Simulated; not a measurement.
Computed properties of Sc

Sc:
```
Sc
1.0
    3.31941     0.00000     0.00000
   -1.65971     2.87469     0.00000
    0.00000     0.00000     5.16320
Sc
2
Direct
  0.33333   0.66667   0.75000
  0.66667   0.33333   0.25000
```

Space group P6_3/mmc (No. 194), hcp (Mg type); conventional cell a = b = 3.319 Å, c = 5.163 Å, α = β = 90.00°, γ = 120.00°.

Method: plane-wave PAW PBE. Geometry: relaxed at this level of theory. Other levels are named where they apply.

Cell and energy:

- Volume per atom: 24.63 Å³
- Density: 3.03 g/cm³

Electronic structure:

* **Electronic character**: metallic (no gap)
* **Density of states at the Fermi level**: 2.1 states/eV per atom (mean over ±0.08 eV)

Mechanics:

- Bulk modulus (Birch–Murnaghan fit): 54.1 GPa
- Pressure derivative B′: 3.3
- Elastic constants (relaxed ions, GPa): C11 = 98.5, C12 = 38.0, C13 = 29.0, C33 = 100, C44 = 30.9
- Mechanical stability: stable (all eigenvalues of C positive)
- Hill bulk and shear moduli: 54.3 and 31.7 GPa
- Young's modulus: 79.6 GPa
- Poisson's ratio: 0.26
- Debye temperature from the elastic constants: 368 K

Measured values beside these (the calculation is for a static lattice, so differences also hold thermal and zero-point effects unless the basis says static lattice):

```tsv
quantity	measured	PBE	basis and source
V (Å³/atom)	24.77	24.63	static lattice; 0 K; as given in K. Lejaeghere, V. Van Speybroeck, G. Van Oost et al., Critical reviews in solid state and materials sciences (2013), arXiv:1204.2733
B₀ (GPa)	55.6	54.1	static lattice; 0 K; zero-point energy and finite temperature contributions removed; sources disagree; as given in Vázquez-Parga, Fernández-Martínez, Viñes, J. Chem. Theory Comput. (2023), doi:10.1021/acs.jctc.3c00612
C11 (GPa)	99.0	98.5	temperature not stated; as given in Michael J. Mehl, Dimitrios A. Papaconstantopoulos, Physical review. B, Condensed matter (1996), arXiv:mtrl-th/9602003
C13 (GPa)	29.0	29.0	temperature not stated; as given in Michael J. Mehl, Dimitrios A. Papaconstantopoulos, Physical review. B, Condensed matter (1996), arXiv:mtrl-th/9602003
C33 (GPa)	107	100	temperature not stated; as given in Michael J. Mehl, Dimitrios A. Papaconstantopoulos, Physical review. B, Condensed matter (1996), arXiv:mtrl-th/9602003
C44 (GPa)	28.0	30.9	temperature not stated; as given in Michael J. Mehl, Dimitrios A. Papaconstantopoulos, Physical review. B, Condensed matter (1996), arXiv:mtrl-th/9602003
```

The cell was relaxed with PBE under the symmetry of its start. The run is not spin-polarised. As this level gives no gap, shear constants depend on the k-mesh and smearing (Fermi–Dirac, 0.1 eV here). Axis ratios of metals converge slowly with the k-mesh, so a and c are less sure than the volume. On the denser mesh and wider smearing of the elastic run this cell carries a stress of 0.4 GPa.

Potentials: the later of the program's two PAW sets.
